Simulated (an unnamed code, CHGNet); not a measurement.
## Ladder of methods for the enthalpy of formation of 2H WS₂

Reference value: -0.896 ± 0.06 eV/atom (measured, 298 K, copied from a table, unchecked, no zero-point or thermal correction; as tabulated in Wang et al. (2021), doi:10.1038/s41598-021-94550-5).

```json
[
 {"level (code)": "CHGNet-r²SCAN", "value (eV/atom)": "-0.900", "difference (eV/atom)": "-0.004"},
 {"level (code)": "LDA (unnamed code)", "value (eV/atom)": "-0.954", "difference (eV/atom)": "-0.058"},
 {"level (code)": "PBE (unnamed code)", "value (eV/atom)": "-0.833", "difference (eV/atom)": "+0.063"},
 {"level (code)": "PBEsol (unnamed code)", "value (eV/atom)": "-0.911", "difference (eV/atom)": "-0.015"}
]
```

Any of these levels can be the nearest once the reference is moved by up to 0.115 eV/atom (a margin picked here for doubts on the reference and the settings, and for temperature and zero-point motion) and values within 0.010 eV/atom count as equal. Within 0.2 eV/atom: CHGNet-r²SCAN, LDA, PBE, PBEsol. Within the reference's own bar: CHGNet-r²SCAN, LDA, PBEsol.

The measured value isn't corrected to a static lattice, so vibrations enter the comparison.  Density-functional levels without +SOC have no spin–orbit coupling, which shifts binding energies of heavy elements. LDA, PBE: the runs were started with magnetic moments and ended non-magnetic. LDA: LDA has no dispersion term either, though it tends to give short spacings of layers, chains or molecules. PBE, PBEsol: the cell comes from a level without a dispersion term, which matters for the spacing of layers, chains or molecules. Each level is taken at its own relaxed cell. The unnamed code's density-functional and Hartree–Fock values are scalar-relativistic unless marked +SOC, with PAW data made under PBE.

Machine-learned potentials (CHGNet-r²SCAN) are trained on DFT data: a solid inside that data is no test of them.

Differences are worked out from the printed values.

The unnamed code is an electronic-structure program.
